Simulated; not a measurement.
Property card for AlRu

AlRu:
```cif
data_AlRu
_chemical_formula_sum 'Ru1 Al1'
_space_group_name_H-M_alt 'Pm-3m'
_space_group_IT_number 221
_space_group_name_Hall '-P 4 2 3'
_cell_length_a 2.98245
_cell_length_b 2.98245
_cell_length_c 2.98245
_cell_angle_alpha 90.000
_cell_angle_beta 90.000
_cell_angle_gamma 90.000
loop_
_atom_site_label
_atom_site_type_symbol
_atom_site_symmetry_multiplicity
_atom_site_Wyckoff_symbol
_atom_site_fract_x
_atom_site_fract_y
_atom_site_fract_z
_atom_site_occupancy
Ru1 Ru 1 a 0.00000 0.00000 0.00000 1
Al1 Al 1 b 0.50000 0.50000 0.50000 1
```

Space group Pm-3m (No. 221), CsCl type; conventional cell a = b = c = 2.9825 Å, α = β = γ = 90.00°.

Method: DFT-r²SCAN with PAW potentials. Geometry: relaxed at this level of theory. Other levels are named where they apply.

Cell and energy:

| Item | Value |
|---|---|
| Volume per atom | 13.26 Å³ |
| Density | 8.02 g/cm³ |
| Formation energy from the elements (no fitted shifts) | -0.72 eV/atom |

Electronic structure:

| Property | Value |
|---|---|
| Electronic character | metallic (no gap) |
| Density of states at the Fermi level | 0.78 states/eV per atom (mean over ±0.08 eV) |
| Gap with spin–orbit coupling | none (metallic) |

Mechanics:

| Property | Value |
|---|---|
| Bulk modulus (Birch–Murnaghan fit) | 221 GPa |
| Pressure derivative B′ | 4.3 |
| Elastic constants (relaxed ions, GPa) | C11 = 348, C12 = 158, C44 = 136 |
| Mechanical stability | stable (all eigenvalues of C positive) |
| Hill bulk and shear moduli | 221 and 118 GPa |
| Young's modulus | 300 GPa |
| Poisson's ratio | 0.27 |
| Debye temperature from the elastic constants | 537 K |

Charges:

| Item | Value |
|---|---|
| Bader charges | Ru -2.06, Al +2.06 e |

Measured values beside these (the calculation is for a static lattice, so differences also hold thermal and zero-point effects unless the basis says static lattice):

```tsv
quantity	measured	r²SCAN	basis and source
ΔH_f (eV/atom)	-0.64	-0.72	room temperature; 298 K; as given in Amanda Wang, Ryan Kingsbury, Matthew McDermott et al., Scientific Reports (2021), doi:10.1038/s41598-021-94550-5
```

Symmetry was held in the r²SCAN relaxation. The run is not spin-polarised. As this level gives no gap, shear constants depend on the k-mesh and smearing (Fermi–Dirac, 0.1 eV here). The references are the lowest solids computed at this level, not always the standard phases. Spin–orbit coupling is left out wherever it is not named.

Potentials: the earlier of the program's two PAW sets. The files were generated under PBE; for other functionals the program regenerates the frozen cores, and for LDA and PBEsol the local potential too.
